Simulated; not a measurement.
# AlH₃ (singlet): one geometry, many settings

What do other methods and options give for AlH₃ (singlet) at this geometry, and how long do they take?

Method: the settings change from run to run; program: unnamed code, Gaussian basis.

25 further runs of the same task are left out: 8 for a known fault of the program, 6 that didn't finish, 11 set aside as unsound or not needed.

## Step 1: What is computed

The geometry is a PBE0/def2-TZVP stationary point (not a proven minimum).

4 atoms, charge 0, spin multiplicity 1.

Atoms are counted from 1 here; the program's logs count them from 0.

Bond lengths: Al1–H2 1.586 Å, Al1–H3 1.586 Å, Al1–H4 1.586 Å. Angles: H2–Al1–H3 120.0°, H2–Al1–H4 120.0°, H3–Al1–H4 120.0°.

## Step 2: BCCD on RHF/def2-mTZVP

in.yaml reads:

```yaml
crystal:
  periodic: [false, false, false]
  atoms:
    - {symbol: Al, position_ang: [0.000000, 0.000000, 0.000000]}
    - {symbol: H, position_ang: [1.585776, 0.015051, -0.000083]}
    - {symbol: H, position_ang: [-0.805923, 1.365794, -0.002790]}
    - {symbol: H, position_ang: [-0.779853, -1.380845, 0.002873]}
basis:
  gaussian: {orbitals: def2-mTZVP}
magnetization: {spin_polarized: false}
correlation: {method: bccd, electrons: valence, diis_vectors: 12}
output: {forces: true}
```

Started as:

```
$ dft run in.yaml --threads 1 --pin off --events-out ev --progress --plain --max-ram 2393MiB
```

Log (excerpt; [...] marks lines left out):

```text
Functional definition: HF
  name "HF"
  cite "Fock, Z. Phys. 61, 126 (1930) doi:10.1007/BF01340294"
  parent pbe
[...]
303 factors; integrals over basis functions are off by at most 6.6e-4 eV
[...]
mean field -6629.55323321 eV, -243.6315876479 hartree, gradient 1.8e-6 eV, S^2 0.000000; 0 other end points of the search recorded, 0 dependent functions left out
5 core orbitals not correlated: weight in the atoms' cores, before any rotation towards them, 1.000 or more for the frozen orbitals, at most 0.000 for the correlated occupied ones
reference -6629.55323321 eV, -243.6315876479 hartree; 3, 3 occupied and 23, 23 virtual orbitals, 303 factors
second order -1.39285433 eV of doubles, -0.00000000 eV of singles
cycle   1  -1.72359466 eV  change   -3.3e-1 eV  update   4.9e-2
[...]
cycle   8  -1.88491949 eV  change   -3.7e-6 eV  update   5.2e-6
[...]
Total energy: -6631.43815270 eV, -243.7008571616 hartree
Atom 0 at     0.000000     0.000000     0.000000 Å, force    -0.000001    -0.000000     0.000000 eV/Å
Atom 1 at     1.585776     0.015051    -0.000083 Å, force     0.112535     0.001068    -0.000006 eV/Å
Atom 2 at    -0.805923     1.365794    -0.002790 Å, force    -0.057192     0.096923    -0.000198 eV/Å
Atom 3 at    -0.779853    -1.380845     0.002873 Å, force    -0.055342    -0.097991     0.000204 eV/Å
Dipole moment:    -0.000000     0.000000    -0.000000 e Å
```

Wall time 0.54 s (1 thread of Intel Xeon Platinum 8375C at 2.90GHz, shared host).

From the report: correlation -1.8849 eV; largest double amplitude 0.03.

## Step 3: BCCD(T) on RHF/6-31G

Edit in.yaml of step 2 so:

```diff
@@ -8,5 +8,5 @@
 basis:
-  gaussian: {orbitals: def2-mTZVP}
+  gaussian: {orbitals: 6-31G}
 magnetization: {spin_polarized: false}
-correlation: {method: bccd, electrons: valence, diis_vectors: 12}
-output: {forces: true}
+correlation: {method: bccd_t, electrons: outside_noble_gas}
+scf: {omitted_lower_state_checks: [cluster_reference]}
```

Same command.

Log (excerpt; [...] marks lines left out):

```text
Functional definition: HF
  name "HF"
  cite "Fock, Z. Phys. 61, 126 (1930) doi:10.1007/BF01340294"
  parent pbe
[...]
234 factors; integrals over basis functions are off by at most 1.5e-4 eV
[...]
mean field -6628.36467098 eV, -243.5879087916 hartree, gradient 8.2e-7 eV, S^2 0.000000; 0 other end points of the search recorded, 0 dependent functions left out
5 core orbitals not correlated: weight in the atoms' cores, before any rotation towards them, 1.000 or more for the frozen orbitals, at most 0.000 for the correlated occupied ones
reference -6628.36467098 eV, -243.5879087916 hartree; 3, 3 occupied and 11, 11 virtual orbitals, 234 factors
second order -1.13621431 eV of doubles, -0.00000000 eV of singles
cycle   1  -1.44917336 eV  change   -3.1e-1 eV  update   4.8e-2
[...]
cycle   8  -1.60693908 eV  change    2.8e-6 eV  update   3.2e-6
perturbative correction -0.01730224 eV, -0.0006358455 hartree
Total energy: -6629.98891230 eV, -243.6475985591 hartree
Checks for a lower state left out: cluster_reference
```

Wall time 0.21 s (1 thread of Intel Xeon Platinum 8375C at 2.90GHz, shared host).

From the report: correlation -1.6242 eV; largest double amplitude 0.04.

## Step 4: CISD/STO-3G

Edit in.yaml of step 3 so:

```diff
@@ -8,5 +8,3 @@
 basis:
-  gaussian: {orbitals: 6-31G}
-magnetization: {spin_polarized: false}
-correlation: {method: bccd_t, electrons: outside_noble_gas}
-scf: {omitted_lower_state_checks: [cluster_reference]}
+  gaussian: {orbitals: STO-3G}
+correlation: {active_space: {ras: {orbitals: [3, 0, 4], electrons: 6, max_holes: 2, max_particles: 2}, fixed_orbitals: true}}
```

The command is unchanged.

Log:

```text
Functional definition: HF
  name "HF"
  cite "Fock, Z. Phys. 61, 126 (1930) doi:10.1007/BF01340294"
  parent pbe
  exchange = exact_x
  correlation = 0
128 factors; integrals over basis functions are off by at most 1.4e-5 eV
mean field evaluation 1: about -6549.5043 eV, gradient 1.2e1 eV
mean field evaluation 2: about -6549.4996 eV, gradient 1.2e1 eV
mean field evaluation 4: about -6550.1319 eV, gradient 4.9e-1 eV
mean field evaluation 8: about -6550.1329 eV, gradient 1.1e-6 eV
mean field -6550.13286551 eV, -240.7129429678 hartree, gradient 1.7e-6 eV, S^2 0.000000; 0 other end points of the search recorded, 0 dependent functions left out
reference -6550.13286551 eV, -240.7129429678 hartree; 8, 8 occupied and 4, 4 virtual orbitals, 128 factors
state -6551.57069948 eV, -240.7657823918 hartree
Total energy: -6551.57069948 eV, -240.7657823918 hartree
```

Wall time 0.06 s (1 thread of Intel Xeon Platinum 8375C at 2.90GHz, shared host).

From the report: 67 determinants.

## Step 5: CCSD(T) on UHF/aug-cc-pVDZ

Edit in.yaml of step 4 so:

```diff
@@ -8,3 +8,5 @@
 basis:
-  gaussian: {orbitals: STO-3G}
-correlation: {active_space: {ras: {orbitals: [3, 0, 4], electrons: 6, max_holes: 2, max_particles: 2}, fixed_orbitals: true}}
+  gaussian: {orbitals: aug-cc-pVDZ}
+magnetization: {spin_polarized: true, initial_magnetization: 0}
+correlation: {method: ccsd_t, electrons: valence, diis_vectors: 12}
+output: {forces: true}
```

Same command.

Log (excerpt; [...] marks lines left out):

```text
Functional definition: HF
  name "HF"
  cite "Fock, Z. Phys. 61, 126 (1930) doi:10.1007/BF01340294"
  parent pbe
[...]
522 factors; integrals over basis functions are off by at most 5.6e-4 eV
[...]
mean field -6629.57949175 eV, -243.6325526314 hartree, gradient 2.8e-6 eV, S^2 0.000000; 0 other end points of the search recorded, 0 dependent functions left out
5 core orbitals not correlated: weight in the atoms' cores, before any rotation towards them, 1.000 or more for the frozen orbitals, at most 0.000 for the correlated occupied ones
reference -6629.57949175 eV, -243.6325526314 hartree; 3, 3 occupied and 46, 46 virtual orbitals, 522 factors
second order -2.19883662 eV of doubles, -0.00000000 eV of singles
cycle   1  -2.69258277 eV  change   -4.9e-1 eV  update   5.2e-2
[...]
cycle   9  -2.88598092 eV  change    2.1e-6 eV  update   1.7e-6
perturbative correction -0.03459894 eV, -0.0012714877 hartree
[...]
Total energy: -6632.50007162 eV, -243.7398819619 hartree
Atom 0 at     0.000000     0.000000     0.000000 Å, force    -0.000001    -0.000000     0.000000 eV/Å
Atom 1 at     1.585776     0.015051    -0.000083 Å, force     0.084593     0.000803    -0.000004 eV/Å
Atom 2 at    -0.805923     1.365794    -0.002790 Å, force    -0.042991     0.072856    -0.000149 eV/Å
Atom 3 at    -0.779853    -1.380845     0.002873 Å, force    -0.041600    -0.073659     0.000153 eV/Å
Dipole moment:     0.000000     0.000000    -0.000000 e Å
```

Wall time 3.3 s (1 thread of Intel Xeon Platinum 8375C at 2.90GHz, shared host).

From the report: ⟨S²⟩ of the determinant 0.000 (pure singlet: 0.00); correlation -2.9206 eV; T1 0.008; largest double amplitude 0.02.

## Step 6: CCSD on UHF/aug-cc-pVDZ

Edit in.yaml of step 5 so:

```diff
@@ -10,3 +10,4 @@
 magnetization: {spin_polarized: true, initial_magnetization: 0}
-correlation: {method: ccsd_t, electrons: valence, diis_vectors: 12}
+correlation: {method: ccsd, electrons: all}
+accuracy: high
 output: {forces: true}
```

The command is unchanged.

Log (excerpt; [...] marks lines left out):

```text
Functional definition: HF
  name "HF"
  cite "Fock, Z. Phys. 61, 126 (1930) doi:10.1007/BF01340294"
  parent pbe
[...]
1048 factors; integrals over basis functions are off by at most 3.9e-9 eV
[...]
mean field -6629.57952719 eV, -243.6325539338 hartree, gradient 2.0e-8 eV, S^2 0.000000; 0 other end points of the search recorded, 0 dependent functions left out
reference -6629.57952719 eV, -243.6325539338 hartree; 8, 8 occupied and 46, 46 virtual orbitals, 1048 factors
second order -2.40762428 eV of doubles, -0.00000000 eV of singles
cycle   1  -2.89624003 eV  change   -4.9e-1 eV  update   5.2e-2
[...]
cycle  18  -3.09088037 eV  change   3.7e-10 eV  update   1.6e-9
[...]
Total energy: -6632.67040756 eV, -243.7461416925 hartree
Atom 0 at     0.000000     0.000000     0.000000 Å, force    -0.000001    -0.000000     0.000000 eV/Å
Atom 1 at     1.585776     0.015051    -0.000083 Å, force     0.037514     0.000356    -0.000002 eV/Å
Atom 2 at    -0.805923     1.365794    -0.002790 Å, force    -0.019065     0.032308    -0.000066 eV/Å
Atom 3 at    -0.779853    -1.380845     0.002873 Å, force    -0.018448    -0.032664     0.000068 eV/Å
Dipole moment:     0.000000     0.000000     0.000000 e Å
```

Wall time 16 s (1 thread of Intel Xeon Platinum 8375C at 2.90GHz, shared host); peak memory 0.4 GiB.

From the report: ⟨S²⟩ of the determinant 0.000 (pure singlet: 0.00); correlation -3.0909 eV; T1 0.005; largest double amplitude 0.02.

## Step 7: The runs in one table

| level | correlated | functions | energy (eV) | time |
| --- | --- | --- | --- | --- |
| BCCD on RHF/def2-mTZVP | valence | 31 | -6631.4382 | 0.54 s |
| BCCD(T) on RHF/6-31G | outside noble gas | 19 | -6629.9889 | 0.21 s |
| CISD/STO-3G | outside noble gas | 12 | -6551.5707 | 0.06 s |
| CCSD(T) on UHF/aug-cc-pVDZ | valence | 54 | -6632.5001 | 3.3 s |
| CCSD on UHF/aug-cc-pVDZ | all | 54 | -6632.6704 | 16 s |

## Step 8: What came out

| quantity | value |
| --- | --- |
| runs | 5 |
| quickest | CISD/STO-3G, 0.06 s |
| slowest | CCSD on UHF/aug-cc-pVDZ, 16 s |

**Reading.** Total energies in different bases, with other cores or another treatment of relativity can't be set against each other. CCSD on UHF/aug-cc-pVDZ took 267 times as long as CISD/STO-3G; the jobs differ in more than the method.
